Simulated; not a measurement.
### Question
InAs (zinc blende, F-43m) is relaxed with DFT-PBE with PAW potentials. What lattice parameters of the conventional cell result?

### Answer
a = 6.186 Å.

### Question
Is it a metal or does it have a gap at this level?

### Answer
No gap at this level.

Measured, for comparison: gap (eV) 0.44 [E0, Γ; static lattice; as given in arXiv:2302.06325] against 0.00 (no spin–orbit coupling); a (Å) 6.047 [static lattice; 0 K; as given in Daniel Mejia-Rodriguez, S. B. Trickey, Physical review. B. (2018), arXiv:1807.09216] against 6.186. The calculation is for a static lattice.

Symmetry was held in the PBE relaxation. Scalar-relativistic: spin–orbit coupling is off unless named, which matters more the heavier the elements.

Potentials: the later of the program's two PAW sets.
